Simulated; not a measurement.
**BH₄ (doublet): B2PLYP, RPA-PBE over a scan of the distance H1–H2 along a hydrogen transfer, cc-pVTZ**

Aim: run BH₄ (doublet) with these functionals over a scan of the distance H1–H2 along a hydrogen transfer, and hold them against the top wave-function level at the same points.

Program: an electronic-structure code, Gaussian basis. Level of theory: cc-pVTZ, all electrons in the functionals, frozen cores in the correlation of double hybrids and RPA. These are calculated values, not measurements.

Plan: B2PLYP, RPA-PBE, at 0.745 Å; 0.817 Å; 0.962 Å; 1.106 Å; 1.251 Å.

2 further runs of the same task are left out: 2 for a known fault of the program.

## Step 1: What is computed

The geometry derives from fragments relaxed apart (PBE0/def2-TZVP) and kept rigid, so it is no stationary point. A hydrogen atom is moved between rigid fragments.

5 atoms, charge 0, spin multiplicity 2.

Atoms are counted from 1 here; the program's logs count them from 0.

Bond lengths: H1–H2 0.745 Å, B3–H4 1.191 Å, B3–H5 1.191 Å. Angles: H4–B3–H5 129.4°.

No dispersion term is added.

The geometry shown and the zero of energy belong to the point 0.745 Å. The yardstick, UCCSDT(Q), and other wave-function levels (R restricted, U unrestricted, valence and pair active spaces) come from earlier runs.

## Step 2: B2PLYP, 0.745 Å

in.yaml

```yaml
crystal:
  periodic: [false, false, false]
  atoms:
    - {symbol: H, position_ang: [-2.211922, 0.000000, 0.000000]}
    - {symbol: H, position_ang: [-1.466922, 0.000000, 0.000000]}
    - {symbol: B, position_ang: [0.209078, 0.000000, 0.000000]}
    - {symbol: H, position_ang: [0.718151, 0.000000, 1.077008]}
    - {symbol: H, position_ang: [0.718152, 0.000000, -1.077008]}
basis:
  gaussian: {orbitals: cc-pVTZ}
magnetization: {spin_polarized: true, initial_magnetization: 1}
hamiltonian: {xc: {name: B2PLYP}}
correlation: {electrons: outside_noble_gas}
```

The run is started by

```
> dft run in.yaml --threads 2 --pin off --events-out ev --progress --plain --max-ram 16896MiB --backend cuda --devices 0, --max-vram 18GiB
```

Log:

```text
Functional definition: B2PLYP
  name "B2PLYP"
  cite "Grimme, J. Chem. Phys. 124, 034108 (2006) doi:10.1063/1.2148954"
  cite "Becke, Phys. Rev. A 38, 3098 (1988) doi:10.1103/PhysRevA.38.3098"
  cite "Lee, Yang & Parr, Phys. Rev. B 37, 785 (1988) doi:10.1103/PhysRevB.37.785"
  parameter a = 0.53
  parameter c = 0.27
  exchange = (1 - a)*b88_x + a*exact_x
  correlation = (1 - c)*lyp_c + c*(mp2_os + mp2_ss)
468 factors; integrals over basis functions are off by at most 1.9e-3 eV
mean field evaluation 1: about -734.9039 eV, gradient 6.5e0 eV
mean field evaluation 2: about -734.8996 eV, gradient 6.5e0 eV
mean field evaluation 4: about -735.2538 eV, gradient 6.8e-1 eV
mean field evaluation 8: about -735.2594 eV, gradient 1.1e-2 eV
mean field evaluation 16: about -735.2594 eV, gradient 3.5e-6 eV
mean field -735.25937020 eV, -27.0202834782 hartree, gradient 3.5e-6 eV, S^2 0.758154; 2 other end points of the search recorded, 0 dependent functions left out
1 core orbitals not correlated: weight in the atoms' cores, before any rotation towards them, 1.000 or more for the frozen orbitals, at most 0.000 for the correlated occupied ones
reference -735.25950487 eV, -27.0202884270 hartree; 4, 3 occupied and 81, 82 virtual orbitals, 468 factors
second order -4.04230210 eV of doubles, -0.00000000 eV of singles
Total energy: -736.35092643 eV, -27.0603974298 hartree
```

Run time: 1.2 s. Hardware: 1 × H100 (card shared with other runs) with 2 threads of AMD EPYC 7R13, shared host; peak host memory 0.79 GiB.

From the report: ⟨S²⟩ of the determinant 0.758 (pure doublet: 0.75).

## Step 3: B2PLYP, 0.817 Å

in.yaml

```yaml
crystal:
  periodic: [false, false, false]
  atoms:
    - {symbol: H, position_ang: [-2.216811, 0.000000, 0.000000]}
    - {symbol: H, position_ang: [-1.399811, 0.000000, 0.000000]}
    - {symbol: B, position_ang: [0.204189, 0.000000, 0.000000]}
    - {symbol: H, position_ang: [0.713262, 0.000000, 1.077008]}
    - {symbol: H, position_ang: [0.713262, 0.000000, -1.077008]}
basis:
  gaussian: {orbitals: cc-pVTZ}
magnetization: {spin_polarized: true, initial_magnetization: 1}
hamiltonian: {xc: {name: B2PLYP}}
correlation: {electrons: outside_noble_gas}
```

The command is unchanged.

Log:

```text
Functional definition: B2PLYP
  name "B2PLYP"
  cite "Grimme, J. Chem. Phys. 124, 034108 (2006) doi:10.1063/1.2148954"
  cite "Becke, Phys. Rev. A 38, 3098 (1988) doi:10.1103/PhysRevA.38.3098"
  cite "Lee, Yang & Parr, Phys. Rev. B 37, 785 (1988) doi:10.1103/PhysRevB.37.785"
  parameter a = 0.53
  parameter c = 0.27
  exchange = (1 - a)*b88_x + a*exact_x
  correlation = (1 - c)*lyp_c + c*(mp2_os + mp2_ss)
469 factors; integrals over basis functions are off by at most 1.3e-3 eV
mean field evaluation 1: about -734.9260 eV, gradient 6.4e0 eV
mean field evaluation 2: about -734.9222 eV, gradient 6.4e0 eV
mean field evaluation 4: about -735.2747 eV, gradient 7.5e-1 eV
mean field evaluation 8: about -735.2815 eV, gradient 1.3e-2 eV
mean field evaluation 16: about -735.2815 eV, gradient 1.0e-5 eV
mean field -735.28148105 eV, -27.0210960369 hartree, gradient 2.4e-6 eV, S^2 0.761201; 2 other end points of the search recorded, 0 dependent functions left out
1 core orbitals not correlated: weight in the atoms' cores, before any rotation towards them, 1.000 or more for the frozen orbitals, at most 0.000 for the correlated occupied ones
reference -735.28161315 eV, -27.0211008913 hartree; 4, 3 occupied and 81, 82 virtual orbitals, 469 factors
second order -4.08309069 eV of doubles, -0.00000000 eV of singles
Total energy: -736.38404763 eV, -27.0616146114 hartree
```

It took 1.3 s on 1 × H100 (card shared with other runs) with 2 threads of AMD EPYC 7R13, shared host; peak host memory 0.8 GiB.

From the report: ⟨S²⟩ of the determinant 0.761 (pure doublet: 0.75).

From 0.745 Å: -3.2 kJ/mol.

## Step 4: B2PLYP, 0.962 Å

in.yaml

```yaml
crystal:
  periodic: [false, false, false]
  atoms:
    - {symbol: H, position_ang: [-2.226658, 0.000000, 0.000000]}
    - {symbol: H, position_ang: [-1.264658, 0.000000, 0.000000]}
    - {symbol: B, position_ang: [0.194342, 0.000000, 0.000000]}
    - {symbol: H, position_ang: [0.703415, 0.000000, 1.077008]}
    - {symbol: H, position_ang: [0.703416, 0.000000, -1.077008]}
basis:
  gaussian: {orbitals: cc-pVTZ}
magnetization: {spin_polarized: true, initial_magnetization: 1}
hamiltonian: {xc: {name: B2PLYP}}
correlation: {electrons: outside_noble_gas}
```

Launched as before.

Log:

```text
Functional definition: B2PLYP
  name "B2PLYP"
  cite "Grimme, J. Chem. Phys. 124, 034108 (2006) doi:10.1063/1.2148954"
  cite "Becke, Phys. Rev. A 38, 3098 (1988) doi:10.1103/PhysRevA.38.3098"
  cite "Lee, Yang & Parr, Phys. Rev. B 37, 785 (1988) doi:10.1103/PhysRevB.37.785"
  parameter a = 0.53
  parameter c = 0.27
  exchange = (1 - a)*b88_x + a*exact_x
  correlation = (1 - c)*lyp_c + c*(mp2_os + mp2_ss)
471 factors; integrals over basis functions are off by at most 1.2e-3 eV
mean field evaluation 1: about -734.8856 eV, gradient 6.4e0 eV
mean field evaluation 2: about -734.8817 eV, gradient 6.4e0 eV
mean field evaluation 4: about -735.2625 eV, gradient 8.9e-1 eV
mean field evaluation 8: about -735.2731 eV, gradient 1.7e-2 eV
mean field evaluation 16: about -735.2731 eV, gradient 3.0e-6 eV
mean field -735.27313824 eV, -27.0207894442 hartree, gradient 3.1e-6 eV, S^2 0.764540; 2 other end points of the search recorded, 0 dependent functions left out
1 core orbitals not correlated: weight in the atoms' cores, before any rotation towards them, 1.000 or more for the frozen orbitals, at most 0.000 for the correlated occupied ones
reference -735.27327040 eV, -27.0207943012 hartree; 4, 3 occupied and 81, 82 virtual orbitals, 471 factors
second order -4.11267687 eV of doubles, -0.00000000 eV of singles
Total energy: -736.38369316 eV, -27.0616015848 hartree
```

Wall time 1.1 s (1 × H100 (card shared with other runs) with 2 threads of AMD EPYC 7R13, shared host); peak host memory 0.79 GiB.

From the report: ⟨S²⟩ of the determinant 0.765 (pure doublet: 0.75).

From 0.745 Å: -3.2 kJ/mol.

## Step 5: B2PLYP, 1.106 Å

in.yaml

```yaml
crystal:
  periodic: [false, false, false]
  atoms:
    - {symbol: H, position_ang: [-2.236436, 0.000000, 0.000000]}
    - {symbol: H, position_ang: [-1.130436, 0.000000, 0.000000]}
    - {symbol: B, position_ang: [0.184564, 0.000000, 0.000000]}
    - {symbol: H, position_ang: [0.693637, 0.000000, 1.077008]}
    - {symbol: H, position_ang: [0.693637, 0.000000, -1.077008]}
basis:
  gaussian: {orbitals: cc-pVTZ}
magnetization: {spin_polarized: true, initial_magnetization: 1}
hamiltonian: {xc: {name: B2PLYP}}
correlation: {electrons: outside_noble_gas}
```

Launched as before.

Log:

```text
Functional definition: B2PLYP
  name "B2PLYP"
  cite "Grimme, J. Chem. Phys. 124, 034108 (2006) doi:10.1063/1.2148954"
  cite "Becke, Phys. Rev. A 38, 3098 (1988) doi:10.1103/PhysRevA.38.3098"
  cite "Lee, Yang & Parr, Phys. Rev. B 37, 785 (1988) doi:10.1103/PhysRevB.37.785"
  parameter a = 0.53
  parameter c = 0.27
  exchange = (1 - a)*b88_x + a*exact_x
  correlation = (1 - c)*lyp_c + c*(mp2_os + mp2_ss)
472 factors; integrals over basis functions are off by at most 1.3e-3 eV
mean field evaluation 1: about -734.9223 eV, gradient 6.8e0 eV
mean field evaluation 2: about -734.9191 eV, gradient 6.8e0 eV
mean field evaluation 4: about -735.3661 eV, gradient 9.7e-1 eV
mean field evaluation 8: about -735.3793 eV, gradient 1.9e-2 eV
mean field evaluation 16: about -735.3794 eV, gradient 1.4e-5 eV
mean field -735.37935635 eV, -27.0246928878 hartree, gradient 2.1e-6 eV, S^2 0.760009; 0 other end points of the search recorded, 0 dependent functions left out
1 core orbitals not correlated: weight in the atoms' cores, before any rotation towards them, 1.000 or more for the frozen orbitals, at most 0.000 for the correlated occupied ones
reference -735.37948846 eV, -27.0246977430 hartree; 4, 3 occupied and 81, 82 virtual orbitals, 472 factors
second order -4.05834287 eV of doubles, -0.00000000 eV of singles
Total energy: -736.47524104 eV, -27.0649659073 hartree
```

It took 1.2 s on 1 × H100 (card shared with other runs) with 2 threads of AMD EPYC 7R13, shared host; peak host memory 0.8 GiB.

From the report: ⟨S²⟩ of the determinant 0.760 (pure doublet: 0.75).

From 0.745 Å: -12.0 kJ/mol.

## Step 6: B2PLYP, 1.251 Å

in.yaml

```yaml
crystal:
  periodic: [false, false, false]
  atoms:
    - {symbol: H, position_ang: [-2.246283, 0.000000, 0.000000]}
    - {symbol: H, position_ang: [-0.995283, 0.000000, 0.000000]}
    - {symbol: B, position_ang: [0.174717, 0.000000, 0.000000]}
    - {symbol: H, position_ang: [0.683790, 0.000000, 1.077008]}
    - {symbol: H, position_ang: [0.683790, 0.000000, -1.077008]}
basis:
  gaussian: {orbitals: cc-pVTZ}
magnetization: {spin_polarized: true, initial_magnetization: 1}
hamiltonian: {xc: {name: B2PLYP}}
correlation: {electrons: outside_noble_gas}
```

The command is unchanged.

Log:

```text
Functional definition: B2PLYP
  name "B2PLYP"
  cite "Grimme, J. Chem. Phys. 124, 034108 (2006) doi:10.1063/1.2148954"
  cite "Becke, Phys. Rev. A 38, 3098 (1988) doi:10.1103/PhysRevA.38.3098"
  cite "Lee, Yang & Parr, Phys. Rev. B 37, 785 (1988) doi:10.1103/PhysRevB.37.785"
  parameter a = 0.53
  parameter c = 0.27
  exchange = (1 - a)*b88_x + a*exact_x
  correlation = (1 - c)*lyp_c + c*(mp2_os + mp2_ss)
470 factors; integrals over basis functions are off by at most 1.9e-3 eV
mean field evaluation 1: about -734.9070 eV, gradient 7.7e0 eV
mean field evaluation 2: about -734.9035 eV, gradient 7.7e0 eV
mean field evaluation 4: about -735.4245 eV, gradient 9.4e-1 eV
mean field evaluation 8: about -735.4369 eV, gradient 1.5e-2 eV
mean field evaluation 16: about -735.4369 eV, gradient 7.4e-6 eV
mean field -735.43690022 eV, -27.0268075860 hartree, gradient 6.1e-7 eV, S^2 0.754953; 0 other end points of the search recorded, 0 dependent functions left out
1 core orbitals not correlated: weight in the atoms' cores, before any rotation towards them, 1.000 or more for the frozen orbitals, at most 0.000 for the correlated occupied ones
reference -735.43703081 eV, -27.0268123852 hartree; 4, 3 occupied and 81, 82 virtual orbitals, 470 factors
second order -3.96665348 eV of doubles, -0.00000000 eV of singles
Total energy: -736.50802725 eV, -27.0661707784 hartree
```

Wall time 1 s (1 × H100 (card shared with other runs) with 2 threads of AMD EPYC 7R13, shared host); peak host memory 0.79 GiB.

From the report: ⟨S²⟩ of the determinant 0.755 (pure doublet: 0.75).

From 0.745 Å: -15.2 kJ/mol.

(Continued in part 2 of 2.)
